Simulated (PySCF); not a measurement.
# NH (imidogen) at UB3LYP/ccECP-cc-pVDZ (core potential)

What is the energy change on altering one bond length of NH (imidogen) at UB3LYP/ccECP-cc-pVDZ (core potential)? The job is set up through a Python script.

Program for the calculation: PySCF 2.14.0.

9 further runs of the same task are left out: 2 that didn't finish, 7 set aside as unsound or not needed.

**What is known from experiment.**

Q: What is the bond length?
A: The isotope-independent Born–Oppenheimer equilibrium distance is 103.606721 ± 0.000013 pm, derived from a Dunham analysis of rotational and ro-vibrational data for NH, ¹⁵NH, ND and ¹⁵ND [1].

Q: What are the rotational constants of ¹⁵ND?
A: Millimetre and submillimetre-wave spectroscopy of a discharge in ¹⁵N₂, D₂ and argon, in a cell cooled by liquid nitrogen, gives B₀ = 261083.4809 ± 0.0096 MHz and B₁ = 253597.797 ± 0.024 MHz, with 1σ statistical errors [1]. Zero-point motion places B₀ about 1.4 % below the equilibrium constant, as half the step from B₀ to B₁ shows.

Q: How large is the spin-spin splitting?
A: For ¹⁵ND in v = 0, the same spectra give the electron spin-spin parameter λ₀ = 27544.852 ± 0.022 MHz [1]; the zero-field splitting D is 2λ.

Q: What are the hyperfine constants?
A: In v = 0 of ¹⁵ND, the Fermi contact constants b_F are −26.519 ± 0.020 MHz for ¹⁵N and −10.062 ± 0.021 MHz for D, and the dipolar constants c are 95.154 ± 0.056 MHz and 14.236 ± 0.078 MHz [1]. The deuterium quadrupole coupling eQq is 0.271 ± 0.093 MHz [1], so its 1σ error is about a third of the value.

Q: Where does NH emit?
A: A peak at 336.0 nm in the optical emission of an Ar/H₂/N₂ hollow cathode discharge is attributed, with reference to earlier work, to the A ³Π–X ³Σ⁻ band [2]. It is the position of an emission band, not a vertical excitation energy.

Sources

[1] "The rotational spectrum of $^{15}$ND. Isotopic-independent Dunham-type analysis of the imidogen radical" (2018, arXiv:1811.02370)
[2] "Generation of Ammonia in a Pulsed Hollow Cathode Discharge Operated in an Ar/H2/N2 Gas Mixture Detected by Fourier Transform Infrared" (2024, doi:10.1021/acssuschemeng.4c08054)

The runs below aren't set against these values.

## Step 1: The molecule

NH: 2 atoms, total charge 0, spin state triplet. As SMILES, `[NH]`. The bond length is the measured one.

Bond lengths: N1–H2 1.036 Å.

## Step 2: A single-point energy at UB3LYP/ccECP-cc-pVDZ (core potential)

File mol.xyz:

```xyz
2

N      0.000000     0.000000     0.000000
H      0.000000     0.000000     1.036210
```

File job.py:

```python
# imidogen
from pyscf import gto, dft

mol = gto.M(
    atom='mol.xyz',
    max_memory=1860,
    spin=2,
    verbose=3,
    charge=0,
    basis='ccecp-cc-pvdz',
    ecp='ccecp',
)

ks = dft.UKS(mol, xc='b3lyp')
ks.grids.level = 5
ks.conv_tol = 1e-10
ks.kernel()
if not ks.converged:
    ks = ks.newton().run(ks.mo_coeff, ks.mo_occ)

etot = ks.e_tot
print('Final energy', etot)
```

Run with:

```bash
$ OMP_NUM_THREADS=1 python job.py
```

Log:

```text
WARN: HOMO -0.261740168132623 >= LUMO -0.261740168132628

converged SCF energy = -10.4010803530151  <S^2> = 2.0049687  2S+1 = 3.0033106
Final energy -10.401080353015073
```

It took 1.5 s on 1 thread of Arm Neoverse V2, shared host; peak memory 0.17 GiB.

## Step 3: The distorted shape, same level

File input.py:

```python
from pyscf import gto, dft

molecule = gto.M(
    atom='''
N    0.000000   0.000000  -1.865190
H    0.000000   0.000000   1.036210
''',
    spin=2,
    verbose=3,
    basis='ccecp-cc-pvdz',
    charge=0,
    max_memory=1860,
    ecp='ccecp',
)

calc0 = dft.UKS(molecule)
calc0.xc = 'b3lyp'
calc0.conv_tol = 1e-10
calc0.grids.level = 5
calc0.kernel()
if not calc0.converged:
    calc0 = calc0.newton().run(calc0.mo_coeff, calc0.mo_occ)

etot = calc0.e_tot
print('E(%s) = %.9f' % ('B3LYP', etot))
```

Run with:

```bash
$ OMP_NUM_THREADS=1 python input.py
```

Log:

```text
WARN: HOMO -0.231788291631995 >= LUMO -0.231788291631998

converged SCF energy = -10.2696134581831  <S^2> = 2.9735093  2S+1 = 3.5908268
E(B3LYP) = -10.269613458
```

Run time: 2.3 s. Hardware: 1 thread of Arm Neoverse V2, shared host; peak memory 0.17 GiB.

## Step 4: Outcome

At UB3LYP/ccECP-cc-pVDZ (core potential):

| quantity | value |
| --- | --- |
| first shape: total energy | -10.40108 Eh |
| first shape: dipole moment | 1.53 D |
| first shape: HOMO energy (highest over α and β) | -9.14 eV |
| first shape: LUMO energy (lowest over α and β) | -2.40 eV |
| first shape: ⟨S²⟩ | 2.005 |
| distorted shape: total energy | -10.26961 Eh |
| distorted shape: dipole moment | 0.06 D |
| distorted shape: HOMO energy (highest over α and β) | -8.75 eV |
| distorted shape: LUMO energy (lowest over α and β) | -2.39 eV |
| distorted shape: ⟨S²⟩ | 2.974 |
| energy change with the N1–H2 bond stretched from 1.036 to 2.901 Å | 3.577 eV |

What this shows: With the N1–H2 bond stretched from 1.036 to 2.901 Å the energy rises by 3.58 eV (345 kJ/mol). The first shape isn't relaxed at this level, so the change isn't measured from a minimum. ⟨S²⟩ (distorted shape) is 2.97 where a pure triplet has 2.00: the reference is spin-contaminated.
